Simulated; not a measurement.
# CH₃Na: single points off equilibrium

The atoms stand at a structure displaced at random from a GFN2-xTB minimum. How far do the functionals agree with CCSD(T) there?

The runs use an electronic-structure code, Gaussian basis; single points in def2-TZVPP.

Cores are frozen in the correlated methods. The outer core shell of Li, Na, Mg and K is correlated.

### 1 Where the work starts

SMILES `[CH3][Na]`, 5 atoms, charge 0, spin multiplicity 1.

Atoms are counted from 1 here; the program's logs count them from 0.

Bond lengths: C1–Na2 2.227 Å, C1–H3 1.165 Å, C1–H4 0.945 Å, C1–H5 1.295 Å. Angles: Na2–C1–H3 118.5°, Na2–C1–H4 124.5°, Na2–C1–H5 111.1°, H3–C1–H4 108.4°, H3–C1–H5 80.5°, H4–C1–H5 104.2°.

Coordinates:

```xyz
5
charge 0, multiplicity 1
C    -0.2151   -0.1085   -0.0662
Na    0.9757    0.4597    1.7274
H    -0.0040   -1.1382   -0.5694
H    -1.1280    0.1032   -0.1915
H     0.3581    0.2980   -1.1539
```

### 2 CCSD(T)/def2-TZVPP

Input file run/in.yaml:

```yaml
crystal:
  periodic: [false, false, false]
  atoms:
    - {symbol: C, position_ang: [-0.215100, -0.108500, -0.066200]}
    - {symbol: Na, position_ang: [0.975700, 0.459700, 1.727400]}
    - {symbol: H, position_ang: [-0.004000, -1.138200, -0.569400]}
    - {symbol: H, position_ang: [-1.128000, 0.103200, -0.191500]}
    - {symbol: H, position_ang: [0.358100, 0.298000, -1.153900]}
basis:
  gaussian: {orbitals: def2-TZVPP}
correlation: {method: ccsd_t}
output: {forces: true}
```

The command line of these runs was not kept.

What it wrote, shortened:

```text
Functional definition: HF
  name "HF"
  cite "Fock, Z. Phys. 61, 126 (1930) doi:10.1007/BF01340294"
  parent pbe
[...]
698 factors; integrals over basis functions are off by at most 1.2e-3 eV
[...]
mean field -5479.89114630 eV, -201.3822852229 hartree, gradient 5.8e-6 eV, S^2 0.000000; 0 other end points of the search recorded, 0 dependent functions left out
2 core orbitals not correlated: weight in the atoms' cores, before any rotation towards them, 1.000 or more for the frozen orbitals, at most 0.000 for the correlated occupied ones
reference -5479.89114630 eV, -201.3822852229 hartree; 8, 8 occupied and 95, 95 virtual orbitals, 698 factors
second order -10.19789900 eV of doubles, -0.00000000 eV of singles
cycle   1  -10.53415962 eV  change   -3.4e-1 eV  update   6.2e-2
[...]
cycle  12  -10.77511848 eV  change   -3.9e-6 eV  update   2.6e-6
perturbative correction -0.30645729 eV, -0.0112620975 hartree
[...]
Total energy: -5490.97272206 eV, -201.7895256208 hartree
Atom 0 at    -0.215100    -0.108500    -0.066200 Å, force     9.370076    -2.488614    -3.439575 eV/Å
Atom 1 at     0.975700     0.459700     1.727400 Å, force     0.152465     0.041287     0.151525 eV/Å
Atom 2 at    -0.004000    -1.138200    -0.569400 Å, force    -0.807452     0.660177     1.584537 eV/Å
Atom 3 at    -1.128000     0.103200    -0.191500 Å, force    -7.366984     1.616616    -1.061707 eV/Å
Atom 4 at     0.358100     0.298000    -1.153900 Å, force    -1.348106     0.170534     2.765220 eV/Å
Dipole moment:     0.690851     0.345496     1.111580 e Å
```

Wall time 8.5 s (4 threads, shared host); peak memory 0.68 GiB.

### 3 PBE0-D4/def2-TZVPP

run/in.yaml: that of step 2 with these lines changed.

```diff
@@ -10,3 +10,3 @@
   gaussian: {orbitals: def2-TZVPP}
-correlation: {method: ccsd_t}
-output: {forces: true}
+hamiltonian: {xc: pbe0, dispersion: d4}
+output: {forces: true, orbitals: {seedname: orbitals}}
```

The log in run was not kept; the run's report gives a total energy of -5496.095914 eV.

Wall time 0.6 s (4 threads, shared host); peak memory 0.17 GiB.

### 4 wB97M-V/def2-TZVPP

run/in.yaml: that of step 3 with these lines changed.

```diff
@@ -10,3 +10,3 @@
   gaussian: {orbitals: def2-TZVPP}
-hamiltonian: {xc: pbe0, dispersion: d4}
-output: {forces: true, orbitals: {seedname: orbitals}}
+hamiltonian: {xc: {name: wB97M-V}}
+output: {forces: true}
```

What it wrote, shortened:

```text
Functional definition: wB97M-V
  name "wB97M-V"
  cite "Mardirossian & Head-Gordon, J. Chem. Phys. 144, 214110 (2016) doi:10.1063/1.4952647"
  cite "Becke, J. Chem. Phys. 107, 8554 (1997) doi:10.1063/1.475007"
  cite "Vydrov & Van Voorhis, J. Chem. Phys. 133, 244103 (2010) doi:10.1063/1.3521275"
  # Of w^i u^j: cxij and so on, Table III.
[...]
  gx(w, u) = 1 - cx + cx01*u + cx10*w
  gss(w, u) = css00 + css04*u^4 + css10*w + css20*w^2 + css43*w^4*u^3
  gos(w, u) = cos00 + cos10*w + (cos20 + cos21*u)*w^2 + (cos60 + cos61*u)*w^6
[...]
      + integral(e_c_pw_mod_opposite_spin*gos(b97_w_opposite, b97_u_opposite)) + vv10(b, c)
634 factors; their error is unknown
228 factors; integrals over basis functions are off by at most 3.0e-5 eV
[...]
mean field -5499.06534232 eV, -202.0869239300 hartree, gradient 3.0e-5 eV, S^2 0.000000; 0 other end points of the search recorded, 0 dependent functions left out
[...]
reference -5499.06539311 eV, -202.0869257965 hartree; 10, 10 occupied and 95, 95 virtual orbitals, 634 factors
Total energy: -5499.06539311 eV, -202.0869257965 hartree
Atom 0 at    -0.215100    -0.108500    -0.066200 Å, force     9.322696    -2.504963    -3.643406 eV/Å
Atom 1 at     0.975700     0.459700     1.727400 Å, force     0.137065     0.038242     0.145158 eV/Å
Atom 2 at    -0.004000    -1.138200    -0.569400 Å, force    -0.828594     0.748132     1.638024 eV/Å
Atom 3 at    -1.128000     0.103200    -0.191500 Å, force    -7.221160     1.587625    -1.020349 eV/Å
Atom 4 at     0.358100     0.298000    -1.153900 Å, force    -1.410006     0.130965     2.880573 eV/Å
Dipole moment:     0.681209     0.336404     1.087956 e Å
```

Wall time 1.7 s (4 threads, shared host); peak memory 0.23 GiB.

### 5 r2SCAN-D4/def2-TZVPP

run/in.yaml: that of step 4 with these lines changed.

```diff
@@ -10,3 +10,3 @@
   gaussian: {orbitals: def2-TZVPP}
-hamiltonian: {xc: {name: wB97M-V}}
+hamiltonian: {xc: r2scan, dispersion: d4}
 output: {forces: true}
```

The log in run was not kept; the run's report gives a total energy of -5498.707709 eV.

Run time: 0.85 s. Hardware: 4 threads, shared host; peak memory 0.15 GiB.

### 6 PBE-D4/def2-TZVPP

run/in.yaml: that of step 5 with these lines changed.

```diff
@@ -10,3 +10,3 @@
   gaussian: {orbitals: def2-TZVPP}
-hamiltonian: {xc: r2scan, dispersion: d4}
+hamiltonian: {xc: pbe, dispersion: d4}
 output: {forces: true}
```

The log in run was not kept; the run's report gives a total energy of -5495.608510 eV.

Run time: 0.5 s. Hardware: 4 threads, shared host; peak memory 0.12 GiB.

### 7 CAM-B3LYP-D4/def2-TZVPP

run/in.yaml: that of step 6 with these lines changed.

```diff
@@ -10,3 +10,3 @@
   gaussian: {orbitals: def2-TZVPP}
-hamiltonian: {xc: pbe, dispersion: d4}
+hamiltonian: {xc: {name: CAM-B3LYP}, dispersion: d4}
 output: {forces: true}
```

The log in run was not kept; the run's report gives a total energy of -5499.412160 eV.

Run time: 0.7 s. Hardware: 4 threads, shared host; peak memory 0.18 GiB.

### 8 B97M-V/def2-TZVPP

run/in.yaml: that of step 7 with these lines changed.

```diff
@@ -10,3 +10,3 @@
   gaussian: {orbitals: def2-TZVPP}
-hamiltonian: {xc: {name: CAM-B3LYP}, dispersion: d4}
+hamiltonian: {xc: {name: B97M-V}}
 output: {forces: true}
```

The log in run was not kept; the run's report gives a total energy of -5499.274344 eV.

Run time: 1.6 s. Hardware: 4 threads, shared host; peak memory 0.18 GiB.

### 9 The levels compared

```
      method  RMS force component (eV/Å)  RMS error against CCSD(T) (eV/Å)  angle to CCSD(T) forces (°)  dipole (D)
     CCSD(T)                       3.435                         reference                    reference        6.50
     PBE0-D4                       3.473                             0.063                          0.8        6.20
     wB97M-V                       3.430                             0.081                          1.3        6.37
   r2SCAN-D4                       3.428                             0.031                          0.5        6.30
      PBE-D4                       3.440                             0.076                          1.3        5.64
CAM-B3LYP-D4                       3.436                             0.108                          1.8        6.26
      B97M-V                       3.410                             0.087                          1.4        6.13
```

Energy less the free neutral atoms in their ground states at the same level (atoms from separate runs):

| method | rung | energy less atoms (kJ/mol) | from CCSD(T) (kJ/mol) |
| --- | --- | --- | --- |
| PBE-D4 | GGA | -1324.9 | -48.5 |
| r2SCAN-D4 | meta-GGA | -1304.1 | -27.7 |
| B97M-V | meta-GGA | -1308.4 | -32.0 |
| PBE0-D4 | hybrid | -1296.8 | -20.4 |
| CAM-B3LYP-D4 | range-separated hybrid | -1311.4 | -35.0 |
| wB97M-V | range-separated hybrid | -1315.6 | -39.2 |
| Hartree-Fock | wavefunction | -888.8 | +387.6 |
| MP2 | wavefunction | -1269.4 | +7.0 |
| CCSD | wavefunction | -1257.8 | +18.6 |
| CCSD(T) | wavefunction | -1276.4 | 0 |

What each level took, beside its miss in the forces (shared host):

```csv
method,time,RMS force error (eV/Å)
CCSD(T),8.5 s,0
PBE0-D4,0.6 s,0.063
wB97M-V,1.7 s,0.081
r2SCAN-D4,0.85 s,0.031
PBE-D4,0.5 s,0.076
CAM-B3LYP-D4,0.7 s,0.108
B97M-V,1.6 s,0.087
```

### 10 What came out

| quantity | value |
| --- | --- |
| energy less free atoms, CCSD(T)/def2-TZVPP | -1276.4 kJ/mol |
| RMS force component | 3.410 to 3.473 eV/Å over the methods |
| RMS force error | PBE0-D4 0.063, wB97M-V 0.081, r2SCAN-D4 0.031, PBE-D4 0.076, CAM-B3LYP-D4 0.108, B97M-V 0.087 eV/Å |
| HOMO and LUMO, PBE0-D4 | -5.09 and -1.25 eV |
| T1 diagnostic | 0.013 |

**Reading.** Against CCSD(T) the functionals' energies less atoms differ by -48.5 to -20.4 kJ/mol, PBE-D4 by -48.5 kJ/mol. A larger basis would deepen the CCSD(T) value, while the functionals are nearly converged already, so the order here is not reliable. The forces of r2SCAN-D4 come nearest to CCSD(T), those of CAM-B3LYP-D4 are farthest. Frozen-core CCSD(T) forces in triple zeta carry basis errors of their own, and this is one geometry, so small gaps rank nothing.
